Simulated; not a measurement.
**SiH3+ (triplet): one geometry, many settings at distance Si1–H2 = 1.211 Å**

What do other methods and options give for SiH3+ (triplet) at this geometry, and how long do they take?

The runs use an electronic-structure code, Gaussian basis; the settings change from run to run.

15 further runs of the same task are left out: 11 that didn't finish, 4 set aside as unsound or not needed.

## 1. The geometry

The geometry derives from a PBE0/def2-TZVP stationary point (not a proven minimum). One bond is set to the value named and the two fragments are kept rigid.

4 atoms, charge 1, spin multiplicity 3.

Atoms are counted from 1 here; the program's logs count them from 0.

Bond lengths: Si1–H2 1.211 Å, Si1–H3 1.694 Å, Si1–H4 1.694 Å. Angles: H2–Si1–H3 105.3°, H2–Si1–H4 105.3°, H3–Si1–H4 30.1°.

## 2. CASCI(4,3)/def2-SVP

in.yaml reads:

```yaml
crystal:
  periodic: [false, false, false]
  atoms:
    - {symbol: Si, position_ang: [0.000000, 0.059753, -0.083260]}
    - {symbol: H, position_ang: [0.000000, -0.989659, -0.687623]}
    - {symbol: H, position_ang: [0.439321, -0.337659, 1.503794]}
    - {symbol: H, position_ang: [-0.439321, -0.337659, 1.503794]}
basis:
  gaussian: {orbitals: def2-SVP}
total_charge: 1
magnetization: {spin_polarized: false, initial_magnetization: 2}
correlation: {active_space: {window: {electrons: 4, orbitals: 3}, fixed_orbitals: true, states: [{multiplicity: 3, weights: [0.5, 1]}], root: 1}}
```

Run with:

```bash
dft run in.yaml --threads 1 --pin off --events-out ev --progress --plain --max-ram 2393MiB
```

What it wrote:

```text
Functional definition: HF
  name "HF"
  cite "Fock, Z. Phys. 61, 126 (1930) doi:10.1007/BF01340294"
  parent pbe
  exchange = exact_x
  correlation = 0
539 factors; integrals over basis functions are off by at most 1.9e-7 eV
mean field evaluation 1: about -7893.6060 eV, gradient 9.2e0 eV
mean field evaluation 2: about -7893.6061 eV, gradient 9.2e0 eV
mean field evaluation 4: about -7894.3998 eV, gradient 5.5e-1 eV
mean field evaluation 8: about -7894.4054 eV, gradient 6.7e-4 eV
mean field -7894.40541149 eV, -290.1140478519 hartree, gradient 1.2e-6 eV, S^2 2.000000; 0 other end points of the search recorded, 0 dependent functions left out
reference -7894.40541149 eV, -290.1140478519 hartree; 9, 7 occupied and 24, 26 virtual orbitals, 539 factors
state -7894.40541149 eV, -290.1140478519 hartree
state -7884.79236900 eV, -289.7607750565 hartree
Total energy: -7884.79236900 eV, -289.7607750565 hartree
```

Wall time 0.15 s (1 thread of AMD EPYC 7R43, shared host).

From the report: 4 determinants; active occupations (of the averaged states) 1.67, 1.33, 1.00.

## 3. CISDT/def2-mTZVP

in.yaml reads:

```yaml
crystal:
  periodic: [false, false, false]
  atoms:
    - {symbol: Si, position_ang: [0.000000, 0.059753, -0.083260]}
    - {symbol: H, position_ang: [0.000000, -0.989659, -0.687623]}
    - {symbol: H, position_ang: [0.439321, -0.337659, 1.503794]}
    - {symbol: H, position_ang: [-0.439321, -0.337659, 1.503794]}
basis:
  gaussian: {orbitals: def2-mTZVP}
total_charge: 1
magnetization: {spin_polarized: false, initial_magnetization: 2}
hamiltonian: {pseudopotentials: {relativity: scalar}}
correlation: {active_space: {ras: {orbitals: [2, 2, 22], electrons: 6, max_holes: 3, max_particles: 3}, fixed_orbitals: true}}
output: {forces: true}
```

The command is unchanged.

What it wrote, cut to the lines that bear on the results:

```text
Functional definition: HF
  name "HF"
  cite "Fock, Z. Phys. 61, 126 (1930) doi:10.1007/BF01340294"
  parent pbe
[...]
292 factors; integrals over basis functions are off by at most 9.8e-4 eV
[...]
mean field -7911.51236261 eV, -290.7427167101 hartree, gradient 1.6e-6 eV, S^2 2.000000; 0 other end points of the search recorded, 0 dependent functions left out
reference -7911.51236261 eV, -290.7427167101 hartree; 9, 7 occupied and 22, 24 virtual orbitals, 292 factors
state -7913.64878163 eV, -290.8212286609 hartree
[...]
Total energy: -7913.64878163 eV, -290.8212286609 hartree
Relativity: scalar
Atom 0 at     0.000000     0.059753    -0.083260 Å, force    -0.000000     8.145881     4.354234 eV/Å
Atom 1 at     0.000000    -0.989659    -0.687623 Å, force     0.000000    -8.060385    -4.609339 eV/Å
Atom 2 at     0.439321    -0.337659     1.503794 Å, force    -0.379103    -0.042748     0.127553 eV/Å
Atom 3 at    -0.439321    -0.337659     1.503794 Å, force     0.379103    -0.042748     0.127553 eV/Å
Dipole moment:    -0.000000    -0.030469     0.280109 e Å
```

Run time: 1 s. Hardware: 1 thread of AMD EPYC 7R43, shared host.

From the report: 130,780 determinants.

## 4. CCSD(T)/6-31G

in.yaml reads:

```yaml
crystal:
  periodic: [false, false, false]
  atoms:
    - {symbol: Si, position_ang: [0.000000, 0.059753, -0.083260]}
    - {symbol: H, position_ang: [0.000000, -0.989659, -0.687623]}
    - {symbol: H, position_ang: [0.439321, -0.337659, 1.503794]}
    - {symbol: H, position_ang: [-0.439321, -0.337659, 1.503794]}
basis:
  gaussian: {orbitals: 6-31G, fitting: {mean_field: def2-universal-jkfit}}
total_charge: 1
magnetization: {spin_polarized: true, initial_magnetization: 2}
hamiltonian: {xc: {name: r2SCAN}}
correlation: {method: ccsd_t, electrons: outside_noble_gas}
```

Same command.

What it wrote, cut to the lines that bear on the results:

```text
Functional definition: r2SCAN
  name "r2SCAN"
  cite "Furness, Kaplan, Ning, Perdew & Sun, J. Phys. Chem. Lett. 11, 8208 (2020) doi:10.1021/acs.jpclett.0c02405"
  cite "Furness, Kaplan, Ning, Perdew & Sun, J. Phys. Chem. Lett. 11, 9248 (2020) doi:10.1021/acs.jpclett.0c03077"
  parent r2scan
[...]
182 factors; integrals over basis functions are off by at most 7.2e-2 eV
[...]
mean field -7910.41052134 eV, -290.7022247906 hartree, gradient 2.5e-6 eV, S^2 2.001113; 0 other end points of the search recorded, 0 dependent functions left out
5 core orbitals not correlated: weight in the atoms' cores, before any rotation towards them, 1.000 or more for the frozen orbitals, at most 0.000 for the correlated occupied ones
reference -7895.12660800 eV, -290.1405513350 hartree; 4, 2 occupied and 10, 12 virtual orbitals, 182 factors
second order -1.13573678 eV of doubles, -0.07304451 eV of singles
cycle   1  -1.50371529 eV  change   -3.0e-1 eV  update   4.2e-2
[...]
cycle   9  -1.63770412 eV  change   -3.5e-6 eV  update   2.3e-6
perturbative correction -0.01636918 eV, -0.0006015562 hartree
Total energy: -7896.78068129 eV, -290.2013374073 hartree
```

Wall time 0.9 s (1 thread of AMD EPYC 7R43, shared host).

From the report: ⟨S²⟩ of the determinant 2.001 (pure triplet: 2.00); correlation -1.6541 eV; T1 0.018; largest double amplitude 0.04. The orbitals are Kohn-Sham ones, so correlation energy and T1 don't compare with those on Hartree-Fock orbitals.

## 5. CCSDT(Q)/B on UHF/cc-pVDZ

in.yaml: that of step 4 with these lines changed.

```diff
@@ -8,6 +8,5 @@
 basis:
-  gaussian: {orbitals: 6-31G, fitting: {mean_field: def2-universal-jkfit}}
+  gaussian: {orbitals: cc-pVDZ}
 total_charge: 1
 magnetization: {spin_polarized: true, initial_magnetization: 2}
-hamiltonian: {xc: {name: r2SCAN}}
-correlation: {method: ccsd_t, electrons: outside_noble_gas}
+correlation: {method: ccsdt_q_b, electrons: outside_noble_gas}
```

Launched as before.

What it wrote:

```text
Functional definition: HF
  name "HF"
  cite "Fock, Z. Phys. 61, 126 (1930) doi:10.1007/BF01340294"
  parent pbe
  exchange = exact_x
  correlation = 0
627 factors; integrals over basis functions are off by at most 1.6e-7 eV
mean field evaluation 1: about -7896.1469 eV, gradient 7.8e0 eV
mean field evaluation 2: about -7896.1501 eV, gradient 7.8e0 eV
mean field evaluation 4: about -7896.9658 eV, gradient 7.7e-1 eV
mean field evaluation 8: about -7896.9827 eV, gradient 3.0e-4 eV
mean field evaluation 16: about -7896.9793 eV, gradient 1.0e-1 eV
mean field -7896.98267737 eV, -290.2087606262 hartree, gradient 9.1e-7 eV, S^2 2.003686; 0 other end points of the search recorded, 0 dependent functions left out
5 core orbitals not correlated: weight in the atoms' cores, before any rotation towards them, 1.000 or more for the frozen orbitals, at most 0.000 for the correlated occupied ones
reference -7896.98267737 eV, -290.2087606262 hartree; 4, 2 occupied and 24, 26 virtual orbitals, 627 factors
second order -2.04186527 eV of doubles, -0.00000000 eV of singles
cycle   1  -2.47806745 eV  change   -4.4e-1 eV  update   5.1e-2
cycle   2  -2.69946240 eV  change   -2.2e-1 eV  update   2.2e-2
cycle   3  -2.71361037 eV  change   -1.4e-2 eV  update   7.5e-3
cycle   4  -2.71714257 eV  change   -3.5e-3 eV  update   3.1e-3
cycle   5  -2.71600692 eV  change    1.1e-3 eV  update   1.1e-3
cycle   6  -2.71610493 eV  change   -9.8e-5 eV  update   3.1e-4
cycle   7  -2.71630660 eV  change   -2.0e-4 eV  update   1.1e-4
cycle   8  -2.71630125 eV  change    5.4e-6 eV  update   4.1e-5
cycle   9  -2.71627867 eV  change    2.3e-5 eV  update   1.7e-5
cycle  10  -2.71628491 eV  change   -6.2e-6 eV  update   6.1e-6
cycle  11  -2.71628731 eV  change   -2.4e-6 eV  update   2.5e-6
cycle  12  -2.71628734 eV  change   -3.5e-8 eV  update   1.0e-6
cycle  13  -2.71628659 eV  change    7.5e-7 eV  update   4.5e-7
cycle  14  -2.71628626 eV  change    3.3e-7 eV  update   1.6e-7
perturbative correction -0.00082220 eV, -0.0000302155 hartree
Total energy: -7899.69978583 eV, -290.3086125205 hartree
```

Run time: 2.5 s. Hardware: 1 thread of AMD EPYC 7R43, shared host.

From the report: ⟨S²⟩ of the determinant 2.004 (pure triplet: 2.00); correlation -2.7171 eV; T1 0.015; largest double amplitude 0.04.

## 6. MRCISD+Q(relaxed)(6,5)/cc-pVDZ

in.yaml: that of step 5 with these lines changed.

```diff
@@ -10,3 +10,3 @@
 total_charge: 1
-magnetization: {spin_polarized: true, initial_magnetization: 2}
-correlation: {method: ccsdt_q_b, electrons: outside_noble_gas}
+magnetization: {spin_polarized: false, initial_magnetization: 2}
+correlation: {method: fic_mrcisd_q_relaxed, electrons: outside_noble_gas, active_space: {window: {electrons: 6, orbitals: 5}}}
```

Launched as before.

What it wrote, cut to the lines that bear on the results:

```text
Functional definition: HF
  name "HF"
  cite "Fock, Z. Phys. 61, 126 (1930) doi:10.1007/BF01340294"
  parent pbe
[...]
316 factors; integrals over basis functions are off by at most 1.1e-3 eV
[...]
mean field -7896.94513487 eV, -290.2073809648 hartree, gradient 1.4e-6 eV, S^2 2.000000; 0 other end points of the search recorded, 0 dependent functions left out
reference -7896.94513487 eV, -290.2073809648 hartree; 9, 7 occupied and 24, 26 virtual orbitals, 316 factors
state -7897.41428576 eV, -290.2246219419 hartree
contracted CI cycle   1: correlation -0.00000000 eV, -0.0000000000 hartree, residual 1.12e1 eV
contracted CI cycle   2: correlation -2.06542749 eV, -0.0759030604 hartree, residual 2.43e0 eV
contracted CI cycle   3: correlation -2.17080804 eV, -0.0797757239 hartree, residual 8.91e-1 eV
contracted CI cycle   4: correlation -2.18582482 eV, -0.0803275806 hartree, residual 3.02e-1 eV
contracted CI cycle   5: correlation -2.18827310 eV, -0.0804175532 hartree, residual 1.44e-1 eV
contracted CI cycle   6: correlation -2.18872834 eV, -0.0804342829 hartree, residual 6.31e-2 eV
contracted CI cycle   7: correlation -2.18881804 eV, -0.0804375794 hartree, residual 2.42e-2 eV
contracted CI cycle   8: correlation -2.18883006 eV, -0.0804380212 hartree, residual 8.75e-3 eV
contracted CI cycle   9: correlation -2.18883151 eV, -0.0804380744 hartree, residual 3.14e-3 eV
contracted CI cycle  10: correlation -2.18883172 eV, -0.0804380821 hartree, residual 1.33e-3 eV
contracted CI cycle  11: correlation -2.18883176 eV, -0.0804380834 hartree, residual 5.60e-4 eV
state -7897.41428576 eV, -290.2246219419 hartree; corrected -7899.71175686 eV, -290.3090524478 hartree
Total energy: -7899.71175686 eV, -290.3090524478 hartree
```

Run time: 0.66 s. Hardware: 1 thread of AMD EPYC 7R43, shared host.

From the report: 48 determinants; active occupations 2.00, 1.98, 1.00, 1.00, 0.02.

## 7. CCSD/6-31G*

in.yaml reads:

```yaml
crystal:
  periodic: [false, false, false]
  atoms:
    - {symbol: Si, position_ang: [0.000000, 0.059753, -0.083260]}
    - {symbol: H, position_ang: [0.000000, -0.989659, -0.687623]}
    - {symbol: H, position_ang: [0.439321, -0.337659, 1.503794]}
    - {symbol: H, position_ang: [-0.439321, -0.337659, 1.503794]}
basis:
  gaussian: {orbitals: "6-31G*"}
total_charge: 1
magnetization: {spin_polarized: true, initial_magnetization: 2}
hamiltonian: {xc: {name: PBE}}
correlation: {method: ccsd, electrons: all, diis_vectors: 2}
```

Same command.

What it wrote, cut to the lines that bear on the results:

```text
Functional definition: PBE
  name "PBE"
  cite "Perdew, Burke & Ernzerhof, Phys. Rev. Lett. 77, 3865 (1996) doi:10.1103/PhysRevLett.77.3865"
  parent pbe
[...]
261 factors; integrals over basis functions are off by at most 8.1e-4 eV
[...]
mean field -7907.58304863 eV, -290.5983170848 hartree, gradient 9.7e-7 eV, S^2 2.001207; 0 other end points of the search recorded, 0 dependent functions left out
reference -7895.92212404 eV, -290.1697860102 hartree; 9, 7 occupied and 16, 18 virtual orbitals, 261 factors
second order -1.94713094 eV of doubles, -0.21079684 eV of singles
cycle   1  -2.47740249 eV  change   -3.2e-1 eV  update   4.2e-2
[...]
cycle   8  -2.60742710 eV  change   -1.5e-5 eV  update   1.7e-5
Total energy: -7898.52955114 eV, -290.2656071886 hartree
```

Run time: 0.54 s. Hardware: 1 thread of AMD EPYC 7R43, shared host.

From the report: ⟨S²⟩ of the determinant 2.001 (pure triplet: 2.00); correlation -2.6074 eV; T1 0.013; largest double amplitude 0.04. The orbitals are Kohn-Sham ones, so correlation energy and T1 don't compare with those on Hartree-Fock orbitals.

## 8. CCSDT(Q)/def2-SVP

in.yaml reads:

```yaml
crystal:
  periodic: [false, false, false]
  atoms:
    - {symbol: Si, position_ang: [0.000000, 0.059753, -0.083260]}
    - {symbol: H, position_ang: [0.000000, -0.989659, -0.687623]}
    - {symbol: H, position_ang: [0.439321, -0.337659, 1.503794]}
    - {symbol: H, position_ang: [-0.439321, -0.337659, 1.503794]}
basis:
  gaussian: {orbitals: def2-SVP}
total_charge: 1
magnetization: {spin_polarized: false, initial_magnetization: 2}
hamiltonian: {xc: {name: B3LYP}}
correlation: {method: ccsdt_q, electrons: outside_noble_gas}
accuracy: high
scf: {omitted_lower_state_checks: [cluster_reference]}
```

Same command.

What it wrote, cut to the lines that bear on the results:

```text
Functional definition: B3LYP
  name "B3LYP"
  cite "Stephens, Devlin, Chabalowski & Frisch, J. Phys. Chem. 98, 11623 (1994) doi:10.1021/j100096a001"
  cite "Becke, Phys. Rev. A 38, 3098 (1988) doi:10.1103/PhysRevA.38.3098"
  cite "Lee, Yang & Parr, Phys. Rev. B 37, 785 (1988) doi:10.1103/PhysRevB.37.785"
  cite "Vosko, Wilk & Nusair, Can. J. Phys. 58, 1200 (1980) doi:10.1139/p80-159"
[...]
624 factors; integrals over basis functions are off by at most 3.4e-9 eV
[...]
mean field -7910.53180199 eV, -290.7066817720 hartree, gradient 3.8e-8 eV, S^2 2.000000; 0 other end points of the search recorded, 0 dependent functions left out
5 core orbitals not correlated: weight in the atoms' cores, before any rotation towards them, 1.000 or more for the frozen orbitals, at most 0.000 for the correlated occupied ones
reference -7894.19351303 eV, -290.1062607272 hartree; 4, 2 occupied and 24, 26 virtual orbitals, 624 factors
second order -2.17566913 eV of doubles, -0.12618071 eV of singles
cycle   1  -2.71441760 eV  change   -4.1e-1 eV  update   4.7e-2
[...]
cycle  20  -2.91812964 eV  change   3.2e-10 eV  update  5.9e-10
perturbative correction -0.00094412 eV, -0.0000346959 hartree
Total energy: -7897.11258679 eV, -290.2135347092 hartree
Checks for a lower state left out: cluster_reference
```

Wall time 4 s (1 thread of AMD EPYC 7R43, shared host).

From the report: correlation -2.9191 eV; T1 0.020; largest double amplitude 0.04. The orbitals are Kohn-Sham ones, so correlation energy and T1 don't compare with those on Hartree-Fock orbitals.

## 9. NEVPT4(SD)(12,7)/STO-3G

in.yaml reads:

```yaml
crystal:
  periodic: [false, false, false]
  atoms:
    - {symbol: Si, position_ang: [0.000000, 0.059753, -0.083260]}
    - {symbol: H, position_ang: [0.000000, -0.989659, -0.687623]}
    - {symbol: H, position_ang: [0.439321, -0.337659, 1.503794]}
    - {symbol: H, position_ang: [-0.439321, -0.337659, 1.503794]}
basis:
  gaussian: {orbitals: STO-3G}
total_charge: 1
magnetization: {spin_polarized: false, initial_magnetization: 2}
correlation: {method: fic_nevpt4_sd, electrons: all, active_space: {window: {electrons: 12, orbitals: 7}}}
scf: {lower_state_search: off}
```

Same command.

What it wrote, cut to the lines that bear on the results:

```text
Functional definition: HF
  name "HF"
  cite "Fock, Z. Phys. 61, 126 (1930) doi:10.1007/BF01340294"
  parent pbe
[...]
130 factors; integrals over basis functions are off by at most 3.6e-5 eV
[...]
mean field -7807.00113825 eV, -286.9020000552 hartree, gradient 4.3e-7 eV, S^2 2.000000; 0 other end points of the search recorded, 0 dependent functions left out
reference -7807.00113825 eV, -286.9020000552 hartree; 9, 7 occupied and 3, 5 virtual orbitals, 130 factors
state -7807.00405056 eV, -286.9021070805 hartree
state -7807.00405056 eV, -286.9021070805 hartree; corrected -7808.14130445 eV, -286.9439003902 hartree
WARN: 5 active orbitals are nearly empty or full. The corrections depend on them more than the energy does, and are more stable in an active space without them
Total energy: -7808.14130445 eV, -286.9439003902 hartree
Checks for a lower state left out: stability, starts, cluster_reference, orbital_swaps, neighbouring_geometries, increment
```

It took 0.54 s on 1 thread of AMD EPYC 7R43, shared host.

From the report: 20 determinants; active occupations 2.00, 2.00, 2.00, 2.00, 2.00, 1.00, 1.00. The report marks this result as in doubt.

## 10. NEVPT4(SD)(4,6)/STO-3G

in.yaml: that of step 9 with these lines changed.

```diff
@@ -11,3 +11,3 @@
 magnetization: {spin_polarized: false, initial_magnetization: 2}
-correlation: {method: fic_nevpt4_sd, electrons: all, active_space: {window: {electrons: 12, orbitals: 7}}}
+correlation: {method: fic_nevpt4_sd, electrons: outside_noble_gas, active_space: {window: {electrons: 4, orbitals: 6}}}
 scf: {lower_state_search: off}
```

The command is unchanged.

What it wrote, cut to the lines that bear on the results:

```text
Functional definition: HF
  name "HF"
  cite "Fock, Z. Phys. 61, 126 (1930) doi:10.1007/BF01340294"
  parent pbe
[...]
130 factors; integrals over basis functions are off by at most 3.6e-5 eV
[...]
mean field -7807.00113825 eV, -286.9020000552 hartree, gradient 4.3e-7 eV, S^2 2.000000; 0 other end points of the search recorded, 0 dependent functions left out
reference -7807.00113825 eV, -286.9020000552 hartree; 9, 7 occupied and 3, 5 virtual orbitals, 130 factors
state -7807.47030950 eV, -286.9192417807 hartree
state -7807.47030950 eV, -286.9192417807 hartree; corrected -7808.12756910 eV, -286.9433956257 hartree
Total energy: -7808.12756910 eV, -286.9433956257 hartree
Checks for a lower state left out: stability, starts, cluster_reference, orbital_swaps, neighbouring_geometries, increment
```

It took 0.36 s on 1 thread of AMD EPYC 7R43, shared host.

From the report: 112 determinants; active occupations 1.98, 1.00, 1.00, 0.01, 0.01, 0.00.

## 11. All runs side by side

Where basis and cores are those of an earlier FCI/cc-pVDZ run (-7899.6995 eV), and the state is the same kind, the miss against it is given. † marks a result that the program doubts.

| level | correlated | functions | energy (eV) | from FCI (meV) | time |
| --- | --- | --- | --- | --- | --- |
| CASCI(4,3)/def2-SVP (excited root 1 of an average) |  | 33 | -7884.7924 |  | 0.15 s |
| CISDT/def2-mTZVP (relativity set) | valence | 31 | -7913.6488 |  | 1 s |
| CCSD(T)/6-31G (on r2SCAN orbitals) | outside noble gas | 19 | -7896.7807 |  | 0.9 s |
| CCSDT(Q)/B on UHF/cc-pVDZ | outside noble gas | 33 | -7899.6998 | -0.3 | 2.5 s |
| MRCISD+Q(relaxed)(6,5)/cc-pVDZ | outside noble gas | 33 | -7899.7118 | -12.3 | 0.66 s |
| CCSD/6-31G* (on PBE orbitals) | all | 25 | -7898.5296 |  | 0.54 s |
| CCSDT(Q)/def2-SVP (on B3LYP orbitals) | outside noble gas | 33 | -7897.1126 |  | 4 s |
| NEVPT4(SD)(12,7)/STO-3G † | all | 12 | -7808.1413 |  | 0.54 s |
| NEVPT4(SD)(4,6)/STO-3G | outside noble gas | 12 | -7808.1276 |  | 0.36 s |

## 12. Results

| quantity | value |
| --- | --- |
| runs | 9 |
| quickest | CASCI(4,3)/def2-SVP (excited root 1 of an average), 0.15 s |
| slowest | CCSDT(Q)/def2-SVP (on B3LYP orbitals), 4 s |

What this shows: Total energies in different bases, with other cores or another treatment of relativity can't be set against each other. CCSDT(Q)/def2-SVP (on B3LYP orbitals) took 27 times as long as CASCI(4,3)/def2-SVP (excited root 1 of an average); the jobs differ in more than the method. Among the correlated runs with a miss given, it spans -12 to -0 meV.
